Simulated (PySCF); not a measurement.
# C2H3Cl: NMR shifts, electronic excitations and K edges in gas and solvents

Aim: compute the NMR shifts, electronic excitations and K edges of C2H3Cl (`C=CCl`), and see what a dielectric continuum does where one was used.

Programs: PySCF 2.14.0, with density-fitted response routines of our own. Each step states its level of theory. These are calculated values for one molecule, in the gas phase or a continuum, unless marked as measured. Atoms count from 0, in the outputs and in this text.

**Measured values to compare with.**

From Pretsch, Buehlmann, Badertscher, Structure Determination of Organic Compounds, 4th ed. (2009), for a solution: 1H shift of H5 against TMS 6.26 ppm; 1H shift of H3 against TMS 5.39 ppm; 1H shift of H4 against TMS 5.48 ppm.

NIST CCCBDB Release 22 (SRD 101), experimental dipoles reports, for the gas: dipole moment 1.45 D.

From NIST CCCBDB Release 22 (SRD 101), experimental polarizabilities, for the gas: polarisability 6.41 Å³.

The results are compared with them further down.

## Step 1: The molecule as given

6 atoms, charge 0, multiplicity 1; geometry from: GFN2-xTB.

Bonds of the start (Å): C0–C1 1.32, C1–Cl2 1.72, C0–H3 1.08, C0–H4 1.08, C1–H5 1.08.

## Step 2: Optimising the geometry at PBE0-D3(BJ)/def2-SVP

The job: settings as JSON, then the geometry in Å.

```
{"job": {"xc": "PBE0", "basis": "def2-SVP", "d3": "d3bj", "grid": 1, "kind": "geom"}, "charge": 0, "multiplicity": 1}
C     -0.612597     0.036417    -0.404898
C      0.479711     0.130480     0.325753
Cl     1.408082    -1.238280     0.799793
H     -1.163554     0.918845    -0.678224
H     -0.992001    -0.908774    -0.751543
H      0.883483     1.063303     0.687544
```

Standard output:

```text
step   0  E = -537.73781317  max force = 0.011249
step   1  E = -537.73855941  max force = 0.001535
step   2  E = -537.73855522  max force = 0.001064
step   3  E = -537.73856303  max force = 0.000530
step   4  E = -537.73856458  max force = 0.000082
optimisation converged
```

It took 5.1 s on 1 thread, shared host.

Step by step:

```tsv
step	energy from step 0 (eV)	largest force component (eV/Å)
0	0.0000	0.5784
1	-0.0203	0.0789
2	-0.0202	0.0547
3	-0.0204	0.0273
4	-0.0204	0.0042
```

Distances of close pairs at the start and the end, largest changes first:

```tsv
bond	before (Å)	after (Å)	change (Å)
C0–H3	1.076	1.092	+0.017
C0–H4	1.076	1.092	+0.016
C1–H5	1.079	1.093	+0.014
C0–C1	1.318	1.329	+0.011
C1–Cl2	1.720	1.726	+0.005
```

The next job starts from the end point, and lists it.

```tsv
at the end point	value
point group (found at 0.08 Å tolerance)	Cs
rotational constants (GHz, main isotopes)	57.606, 6.001, 5.435
dipole moment (D)	1.32
```

## Step 3: NMR shieldings: PBE0/pcSseg-1 in benzene

The job: settings as JSON, then the geometry in Å.

```
{"job": {"kind": "nmr", "xc": "PBE0", "basis": "pcSseg-1", "solvent": "benzene", "pop": true}, "charge": 0, "multiplicity": 1}
C     -0.524204    -0.055836    -0.412856
C      0.579674     0.040884     0.320790
Cl     1.530428    -1.317725     0.799499
H     -1.074340     0.849806    -0.678396
H     -0.903071    -1.018596    -0.762728
H      0.979143     0.991800     0.682757
```

With the program's defaults for keys left out, this is: GIAO PBE0/pcSseg-1 NMR shielding, non-relativistic, IEF-PCM benzene.

Standard output:

```text
coarse grid: 5656 points
cycle   1  E = -537.8762255279  dE =  2.156e-01  |g| = 2.517e-01  |ddm| = 2.129e+00
cycle   2  E = -537.8681655929  dE =  8.060e-03  |g| = 3.150e-01  |ddm| = 4.200e-01
cycle   3  E = -537.8917724998  dE = -2.361e-02  |g| = 6.155e-02  |ddm| = 2.455e-01
cycle   4  E = -537.8927595635  dE = -9.871e-04  |g| = 1.273e-02  |ddm| = 6.027e-02
cycle   5  E = -537.8927935073  dE = -3.394e-05  |g| = 2.956e-03  |ddm| = 1.140e-02
cycle   6  E = -537.8927955858  dE = -2.079e-06  |g| = 1.317e-03  |ddm| = 4.216e-03
final grid: 50280 points
cycle   7  E = -537.9102905976  dE = -1.196e-05  |g| = 5.768e-03  |ddm| = 1.199e-02
cycle   8  E = -537.9102878514  dE =  2.746e-06  |g| = 6.456e-03  |ddm| = 9.453e-03
cycle   9  E = -537.9102988654  dE = -1.101e-05  |g| = 7.444e-04  |ddm| = 5.564e-03
cycle  10  E = -537.9102989582  dE = -9.279e-08  |g| = 2.092e-04  |ddm| = 7.455e-04
cycle  11  E = -537.9102989684  dE = -1.016e-08  |g| = 5.501e-05  |ddm| = 1.686e-04
cycle  12  E = -537.9102989692  dE = -7.840e-10  |g| = 7.082e-06  |ddm| = 5.560e-05
converged SCF energy = -537.9102989692

GIAO shielding tensors (ppm)
atom      isotropic    diamagn.    paramagn.     s11        s22        s33       span
  0 C       58.093     254.291    -196.198    -59.694     80.350    153.625    213.319
  1 C       44.101     254.015    -209.914    -66.560     73.594    125.270    191.830
  2 Cl     728.530    1146.244    -417.714    507.780    697.916    979.894    472.114
  3 H       25.476      29.542      -4.066     22.376     24.809     29.242      6.865
  4 H       25.435      29.209      -3.774     21.930     24.428     29.946      8.016
  5 H       24.914      29.142      -4.228     21.016     25.920     27.806      6.791
```

Wall time 3.4 s (1 thread, shared host).

Shifts follow as δ = σ(reference) − σ, with reference shieldings (ppm) from runs at the same level and on the same kind of geometry: 1H TMS 31.25, 13C TMS 184.9. The references are single molecules in the same continuum.

```tsv
atoms	environment	σ (ppm)	δ (ppm)	measured
C1	alkene CH	44.1	140.8	–
C0	terminal =CH2 carbon	58.1	126.8	–
H5	hydrogen on an alkene CH	24.91	6.34	6.26
H4	hydrogen on a terminal =CH2 carbon	25.43	5.82	5.48
H3	hydrogen on a terminal =CH2 carbon	25.48	5.78	5.39
Cl2	chlorine bonded to C	729	–	–
```

Measured values: solution, not stated per compound (mostly CDCl3 or CCl4); Pretsch, Buehlmann, Badertscher, Structure Determination of Organic Compounds, 4th ed. (2009), against TMS.

Charges from the same density, by scheme (e):

```tsv
atoms	Mulliken	IAO	Hirshfeld	ESP fit
C0	-0.16	-0.32	-0.10	-0.37
C1	-0.19	-0.16	-0.03	-0.15
Cl2	-0.11	-0.04	-0.05	-0.08
```

Mayer bond orders: C0–C1 1.94, C1–Cl2 1.01.

## Step 4: NMR shieldings: PBE0/pcSseg-1 in chloroform

The job: settings as JSON, then the geometry in Å.

```
{"job": {"kind": "nmr", "xc": "PBE0", "basis": "pcSseg-1", "solvent": "chloroform", "pop": false}, "charge": 0, "multiplicity": 1}
C     -0.524204    -0.055836    -0.412856
C      0.579674     0.040884     0.320790
Cl     1.530428    -1.317725     0.799499
H     -1.074340     0.849806    -0.678396
H     -0.903071    -1.018596    -0.762728
H      0.979143     0.991800     0.682757
```

With the program's defaults for keys left out, this is: GIAO PBE0/pcSseg-1 NMR shielding, non-relativistic, IEF-PCM chloroform.

Standard output:

```text
coarse grid: 5656 points
cycle   1  E = -537.8774113083  dE =  2.145e-01  |g| = 2.503e-01  |ddm| = 2.129e+00
cycle   2  E = -537.8698725821  dE =  7.539e-03  |g| = 3.104e-01  |ddm| = 4.141e-01
cycle   3  E = -537.8928362082  dE = -2.296e-02  |g| = 5.827e-02  |ddm| = 2.362e-01
cycle   4  E = -537.8937057068  dE = -8.695e-04  |g| = 1.271e-02  |ddm| = 5.621e-02
cycle   5  E = -537.8937398330  dE = -3.413e-05  |g| = 3.050e-03  |ddm| = 1.133e-02
cycle   6  E = -537.8937420945  dE = -2.261e-06  |g| = 1.249e-03  |ddm| = 4.117e-03
final grid: 50280 points
cycle   7  E = -537.9112313826  dE = -1.221e-05  |g| = 5.635e-03  |ddm| = 1.194e-02
cycle   8  E = -537.9112291653  dE =  2.217e-06  |g| = 6.181e-03  |ddm| = 9.003e-03
cycle   9  E = -537.9112392471  dE = -1.008e-05  |g| = 7.205e-04  |ddm| = 5.195e-03
cycle  10  E = -537.9112393329  dE = -8.579e-08  |g| = 2.050e-04  |ddm| = 6.996e-04
cycle  11  E = -537.9112393427  dE = -9.816e-09  |g| = 5.113e-05  |ddm| = 1.607e-04
cycle  12  E = -537.9112393434  dE = -6.592e-10  |g| = 6.908e-06  |ddm| = 5.090e-05
converged SCF energy = -537.9112393434

GIAO shielding tensors (ppm)
atom      isotropic    diamagn.    paramagn.     s11        s22        s33       span
  0 C       57.377     254.295    -196.918    -60.651     78.804    153.978    214.629
  1 C       44.487     254.138    -209.651    -66.323     74.722    125.062    191.385
  2 Cl     734.036    1146.312    -412.276    516.186    701.953    983.968    467.782
  3 H       25.371      29.433      -4.062     22.298     24.701     29.115      6.817
  4 H       25.375      29.143      -3.769     21.837     24.384     29.902      8.065
  5 H       24.860      29.047      -4.187     20.920     25.917     27.745      6.825
```

Wall time 2.3 s (1 thread, shared host).

In short: σ C1 44.5, C0 57.4, Cl2 734, H5 24.86, H3 25.37 ppm.

## Step 5: Nuclear shieldings: PBE0/pcSseg-1 in dichloromethane

The job: settings as JSON, then the geometry in Å.

```
{"job": {"kind": "nmr", "xc": "PBE0", "basis": "pcSseg-1", "solvent": "dichloromethane", "pop": false}, "charge": 0, "multiplicity": 1}
C     -0.524204    -0.055836    -0.412856
C      0.579674     0.040884     0.320790
Cl     1.530428    -1.317725     0.799499
H     -1.074340     0.849806    -0.678396
H     -0.903071    -1.018596    -0.762728
H      0.979143     0.991800     0.682757
```

Level: GIAO PBE0/pcSseg-1 NMR shielding, non-relativistic, IEF-PCM dichloromethane.

Standard output:

```text
coarse grid: 5656 points
cycle   1  E = -537.8780099045  dE =  2.139e-01  |g| = 2.496e-01  |ddm| = 2.128e+00
cycle   2  E = -537.8707533955  dE =  7.257e-03  |g| = 3.081e-01  |ddm| = 4.120e-01
cycle   3  E = -537.8933848034  dE = -2.263e-02  |g| = 5.673e-02  |ddm| = 2.318e-01
cycle   4  E = -537.8942025497  dE = -8.177e-04  |g| = 1.272e-02  |ddm| = 5.448e-02
cycle   5  E = -537.8942369405  dE = -3.439e-05  |g| = 3.064e-03  |ddm| = 1.131e-02
cycle   6  E = -537.8942392332  dE = -2.293e-06  |g| = 1.218e-03  |ddm| = 4.041e-03
final grid: 50280 points
cycle   7  E = -537.9117254813  dE = -1.233e-05  |g| = 5.577e-03  |ddm| = 1.192e-02
cycle   8  E = -537.9117234955  dE =  1.986e-06  |g| = 6.057e-03  |ddm| = 8.805e-03
cycle   9  E = -537.9117331700  dE = -9.675e-06  |g| = 7.091e-04  |ddm| = 5.030e-03
cycle  10  E = -537.9117332527  dE = -8.269e-08  |g| = 2.019e-04  |ddm| = 6.792e-04
cycle  11  E = -537.9117332623  dE = -9.534e-09  |g| = 4.956e-05  |ddm| = 1.565e-04
cycle  12  E = -537.9117332629  dE = -6.150e-10  |g| = 6.825e-06  |ddm| = 4.895e-05
converged SCF energy = -537.9117332629

GIAO shielding tensors (ppm)
atom      isotropic    diamagn.    paramagn.     s11        s22        s33       span
  0 C       57.005     254.296    -197.291    -61.140     77.999    154.156    215.295
  1 C       44.672     254.201    -209.529    -66.222     75.292    124.947    191.170
  2 Cl     736.804    1146.347    -409.543    520.442    703.974    985.994    465.552
  3 H       25.316      29.375      -4.059     22.257     24.643     29.048      6.791
  4 H       25.344      29.111      -3.767     21.790     24.363     29.879      8.090
  5 H       24.831      28.997      -4.166     20.869     25.912     27.713      6.844
```

It took 2.3 s on 1 thread, shared host.

This run: σ C1 44.7, C0 57.0, Cl2 737, H5 24.83, H3 25.32 ppm.

## Step 6: Nuclear shieldings: WP04/pcSseg-1 in chloroform

The job: settings as JSON, then the geometry in Å.

```
{"job": {"kind": "nmr", "xc": "WP04", "basis": "pcSseg-1", "solvent": "chloroform", "pop": false}, "charge": 0, "multiplicity": 1}
C     -0.524204    -0.055836    -0.412856
C      0.579674     0.040884     0.320790
Cl     1.530428    -1.317725     0.799499
H     -1.074340     0.849806    -0.678396
H     -0.903071    -1.018596    -0.762728
H      0.979143     0.991800     0.682757
```

With the program's defaults for keys left out, this is: GIAO WP04/pcSseg-1 NMR shielding, non-relativistic, IEF-PCM chloroform.

Standard output:

```text
coarse grid: 5656 points
cycle   1  E = -544.2961270517  dE =  1.741e-01  |g| = 4.266e-01  |ddm| = 2.203e+00
cycle   2  E = -544.2845936001  dE =  1.153e-02  |g| = 4.582e-01  |ddm| = 7.293e-01
cycle   3  E = -544.3311337009  dE = -4.654e-02  |g| = 1.430e-01  |ddm| = 4.026e-01
cycle   4  E = -544.3364433077  dE = -5.310e-03  |g| = 1.476e-02  |ddm| = 1.117e-01
cycle   5  E = -544.3364815383  dE = -3.823e-05  |g| = 8.447e-03  |ddm| = 1.834e-02
cycle   6  E = -544.3364992674  dE = -1.773e-05  |g| = 1.392e-03  |ddm| = 8.574e-03
cycle   7  E = -544.3364997169  dE = -4.495e-07  |g| = 1.603e-04  |ddm| = 1.270e-03
final grid: 50280 points
cycle   8  E = -544.3585612529  dE = -1.527e-05  |g| = 4.778e-03  |ddm| = 1.243e-02
cycle   9  E = -544.3585571044  dE =  4.149e-06  |g| = 6.135e-03  |ddm| = 8.114e-03
cycle  10  E = -544.3585671557  dE = -1.005e-05  |g| = 5.356e-04  |ddm| = 5.173e-03
cycle  11  E = -544.3585672086  dE = -5.289e-08  |g| = 1.107e-04  |ddm| = 6.283e-04
cycle  12  E = -544.3585672100  dE = -1.387e-09  |g| = 7.515e-05  |ddm| = 1.206e-04
cycle  13  E = -544.3585672114  dE = -1.440e-09  |g| = 1.207e-05  |ddm| = 5.846e-05
cycle  14  E = -544.3585672115  dE = -3.502e-11  |g| = 1.951e-06  |ddm| = 1.216e-05
converged SCF energy = -544.3585672115

GIAO shielding tensors (ppm)
atom      isotropic    diamagn.    paramagn.     s11        s22        s33       span
  0 C       46.513     255.021    -208.508    -71.398     67.855    143.082    214.480
  1 C       31.314     254.960    -223.646    -75.604     59.420    110.125    185.729
  2 Cl     703.127    1150.304    -447.177    470.131    653.066    986.185    516.054
  3 H       25.912      29.970      -4.058     23.031     25.291     29.413      6.383
  4 H       25.953      29.681      -3.728     22.530     24.929     30.399      7.869
  5 H       25.379      29.676      -4.297     21.691     25.915     28.531      6.840
```

Run time: 2.5 s. Hardware: 1 thread, shared host.

This run: σ C1 31.3, C0 46.5, Cl2 703, H5 25.38, H3 25.91 ppm.

## Step 7: Shielding tensors: wB97X-D/pcSseg-1 in chloroform

The job: settings as JSON, then the geometry in Å.

```
{"job": {"kind": "nmr", "xc": "wB97X-D", "basis": "pcSseg-1", "solvent": "chloroform", "pop": false}, "charge": 0, "multiplicity": 1}
C     -0.524204    -0.055836    -0.412856
C      0.579674     0.040884     0.320790
Cl     1.530428    -1.317725     0.799499
H     -1.074340     0.849806    -0.678396
H     -0.903071    -1.018596    -0.762728
H      0.979143     0.991800     0.682757
```

Method: GIAO wB97X-D/pcSseg-1 NMR shielding, non-relativistic, IEF-PCM chloroform.

Standard output:

```text
coarse grid: 5656 points
cycle   1  E = -538.0857346182  dE =  2.568e-01  |g| = 2.664e-01  |ddm| = 2.088e+00
cycle   2  E = -538.0927790870  dE = -7.044e-03  |g| = 2.508e-01  |ddm| = 4.177e-01
cycle   3  E = -538.1066874155  dE = -1.391e-02  |g| = 2.764e-02  |ddm| = 1.736e-01
cycle   4  E = -538.1069332797  dE = -2.459e-04  |g| = 1.110e-02  |ddm| = 4.050e-02
cycle   5  E = -538.1069666241  dE = -3.334e-05  |g| = 2.780e-03  |ddm| = 1.587e-02
cycle   6  E = -538.1069693290  dE = -2.705e-06  |g| = 8.760e-04  |ddm| = 5.332e-03
final grid: 50280 points
cycle   7  E = -538.1307598487  dE = -7.304e-05  |g| = 3.540e-03  |ddm| = 2.410e-02
cycle   8  E = -538.1307616446  dE = -1.796e-06  |g| = 2.731e-03  |ddm| = 7.195e-03
cycle   9  E = -538.1307631916  dE = -1.547e-06  |g| = 2.535e-04  |ddm| = 2.395e-03
cycle  10  E = -538.1307632085  dE = -1.692e-08  |g| = 1.512e-04  |ddm| = 5.194e-04
cycle  11  E = -538.1307632139  dE = -5.310e-09  |g| = 3.837e-05  |ddm| = 1.525e-04
cycle  12  E = -538.1307632144  dE = -5.023e-10  |g| = 1.491e-05  |ddm| = 6.065e-05
converged SCF energy = -538.1307632144

GIAO shielding tensors (ppm)
atom      isotropic    diamagn.    paramagn.     s11        s22        s33       span
  0 C       55.918     254.406    -198.488    -64.504     78.082    154.177    218.681
  1 C       44.626     254.468    -209.841    -69.494     76.998    126.375    195.869
  2 Cl     745.710    1146.551    -400.841    531.531    704.492   1001.108    469.577
  3 H       25.478      29.558      -4.081     22.394     24.816     29.223      6.829
  4 H       25.448      29.262      -3.813     21.848     24.449     30.048      8.200
  5 H       25.015      29.181      -4.166     21.126     26.126     27.793      6.667
```

It took 2.9 s on 1 thread, shared host.

In short: σ C1 44.6, C0 55.9, Cl2 746, H5 25.02, H4 25.45 ppm.

## Step 8: TDDFT and polarisability: CAM-B3LYP/def2-SVPD

The job: settings as JSON, then the geometry in Å.

```
{"job": {"kind": "uv", "xc": "CAM-B3LYP", "basis": "def2-SVPD", "dynamic": true, "nstates": 6, "ntriplets": 0}, "charge": 0, "multiplicity": 1}
C     -0.524204    -0.055836    -0.412856
C      0.579674     0.040884     0.320790
Cl     1.530428    -1.317725     0.799499
H     -1.074340     0.849806    -0.678396
H     -0.903071    -1.018596    -0.762728
H      0.979143     0.991800     0.682757
```

Level: TDDFT CAM-B3LYP/def2-SVPD, vertical, gas phase, core orbitals frozen in the response.

Standard output:

```text
coarse grid: 5656 points
cycle   1  E = -537.8773057761  dE =  2.294e-01  |g| = 2.549e-01  |ddm| = 3.117e+00
cycle   2  E = -537.8785489393  dE = -1.243e-03  |g| = 2.762e-01  |ddm| = 7.354e-01
cycle   3  E = -537.8963998752  dE = -1.785e-02  |g| = 3.635e-02  |ddm| = 3.841e-01
cycle   4  E = -537.8967668016  dE = -3.669e-04  |g| = 1.236e-02  |ddm| = 6.197e-02
cycle   5  E = -537.8968093706  dE = -4.257e-05  |g| = 2.669e-03  |ddm| = 3.065e-02
cycle   6  E = -537.8968113966  dE = -2.026e-06  |g| = 1.030e-03  |ddm| = 5.999e-03
final grid: 50280 points
cycle   7  E = -537.9602394784  dE = -9.299e-06  |g| = 1.542e-03  |ddm| = 2.943e-02
cycle   8  E = -537.9602395224  dE = -4.397e-08  |g| = 1.524e-03  |ddm| = 4.410e-03
cycle   9  E = -537.9602401007  dE = -5.783e-07  |g| = 1.687e-04  |ddm| = 2.189e-03
cycle  10  E = -537.9602401065  dE = -5.836e-09  |g| = 9.546e-05  |ddm| = 3.368e-04
cycle  11  E = -537.9602401088  dE = -2.306e-09  |g| = 1.705e-05  |ddm| = 1.472e-04
cycle  12  E = -537.9602401089  dE = -9.936e-11  |g| = 2.512e-06  |ddm| = 2.906e-05
converged SCF energy = -537.9602401089

Static polarisability (au): isotropic 40.309, principal 29.311 36.527 55.088

Singlet excitations
state   eV       nm        f      main configurations
  1   6.8473    181.1   0.29421   H->L 0.96
  2   6.9434    178.6   0.00196   H->L+2 0.84
  3   7.3148    169.5   0.00030   H-1->L 0.77, H->L+1 0.21
  4   7.3536    168.6   0.00524   H->L+1 0.73, H-1->L 0.21
  5   7.9706    155.6   0.00305   H->L+3 0.92
  6   8.1547    152.0   0.00454   H-1->L+2 0.90
```

Wall time 4.5 s (1 thread, shared host).

Frontier orbitals and where they lie:

```tsv
orbital	eV	atoms
HOMO−3	-12.34	C0 28 %, Cl2 24 %, C1 16 %
HOMO−2	-12.04	Cl2 56 %, C1 27 %, C0 12 %
HOMO−1	-10.41	Cl2 81 %, C1 12 %
HOMO	-8.95	Cl2 35 %, C0 31 %, C1 28 %
LUMO	0.77	C1 36 %, C0 34 %, Cl2 11 %
LUMO+1	1.58	C0 31 %, Cl2 22 %, C1 18 %
LUMO+2	1.73	Cl2 75 %, C1 14 %, H5 4 %
```

With each of the 6 states as a Gaussian band of 0.4 eV half-width at 1/e, the curve within the window shown has maxima at 181 nm (ε 12,000), 154 nm (ε 300) L/(mol cm). Beyond the last state computed it falls off for lack of states. The curve at chosen wavelengths:

(nm, ε (L/mol/cm)): (147, 133), (149, 201), (151, 260), (153, 296), (155, 302), (157, 290), (159, 289), (161, 342), (163, 513), (165, 891), (167, 1585), (169, 2695), (171, 4253), (174, 7205), (176, 9213), (178, 10857), (180, 11837), (182, 11990), (184, 11332), (186, 10035), (188, 8359), (190, 6575), (192, 4902), (194, 3476), (196, 2351), (198, 1522)

Further results of this job:

```tsv
property	computed	measured
dipole moment (D)	1.50	1.45
polarisability (Å³)	5.97	6.41
HOMO–LUMO gap (eV)	9.72	–
−ε(HOMO) (eV)	8.95	–
C6 with itself (au)	640	–
```

Measured: gas; NIST CCCBDB Release 22 (SRD 101), experimental dipoles; gas; NIST CCCBDB Release 22 (SRD 101), experimental polarizabilities.

## Step 9: Excited states and response: CAM-B3LYP/def2-SVPD in benzene

The job: settings as JSON, then the geometry in Å.

```
{"job": {"kind": "uv", "xc": "CAM-B3LYP", "basis": "def2-SVPD", "solvent": "benzene", "nstates": 6, "ntriplets": 0}, "charge": 0, "multiplicity": 1}
C     -0.524204    -0.055836    -0.412856
C      0.579674     0.040884     0.320790
Cl     1.530428    -1.317725     0.799499
H     -1.074340     0.849806    -0.678396
H     -0.903071    -1.018596    -0.762728
H      0.979143     0.991800     0.682757
```

Level: TDDFT CAM-B3LYP/def2-SVPD, vertical, IEF-PCM benzene (non-equilibrium linear response), core orbitals frozen in the response.

Standard output:

```text
coarse grid: 5656 points
cycle   1  E = -537.8796765754  dE =  2.272e-01  |g| = 2.507e-01  |ddm| = 3.117e+00
cycle   2  E = -537.8815616868  dE = -1.885e-03  |g| = 2.663e-01  |ddm| = 6.768e-01
cycle   3  E = -537.8980791497  dE = -1.652e-02  |g| = 3.300e-02  |ddm| = 3.662e-01
cycle   4  E = -537.8983868740  dE = -3.077e-04  |g| = 1.111e-02  |ddm| = 5.743e-02
cycle   5  E = -537.8984217812  dE = -3.491e-05  |g| = 2.195e-03  |ddm| = 2.869e-02
cycle   6  E = -537.8984232739  dE = -1.493e-06  |g| = 8.410e-04  |ddm| = 5.173e-03
final grid: 50280 points
cycle   7  E = -537.9618418959  dE = -9.314e-06  |g| = 1.671e-03  |ddm| = 2.936e-02
cycle   8  E = -537.9618419964  dE = -1.005e-07  |g| = 1.593e-03  |ddm| = 4.787e-03
cycle   9  E = -537.9618426420  dE = -6.456e-07  |g| = 1.374e-04  |ddm| = 2.258e-03
cycle  10  E = -537.9618426453  dE = -3.331e-09  |g| = 9.742e-05  |ddm| = 3.004e-04
cycle  11  E = -537.9618426477  dE = -2.385e-09  |g| = 1.143e-05  |ddm| = 1.387e-04
cycle  12  E = -537.9618426478  dE = -5.059e-11  |g| = 2.143e-06  |ddm| = 2.271e-05
converged SCF energy = -537.9618426478

Static polarisability (au): isotropic 45.754, principal 32.916 41.255 63.090

Singlet excitations
state   eV       nm        f      main configurations
  1   6.7110    184.7   0.38694   H->L 0.97
  2   6.9325    178.8   0.00204   H->L+2 0.74, H->L+1 0.10
  3   7.3520    168.6   0.00463   H->L+1 0.77, H->L+2 0.12
  4   7.4136    167.2   0.00178   H-1->L 0.91
  5   8.0404    154.2   0.00312   H->L+3 0.93
  6   8.1737    151.7   0.00670   H-1->L+2 0.70, H-1->L+1 0.20
```

It took 4 s on 1 thread, shared host.

Key values: HOMO -8.91 eV, LUMO 0.85 eV; lowest singlet 6.71 eV.

[end of part 1 of 2]
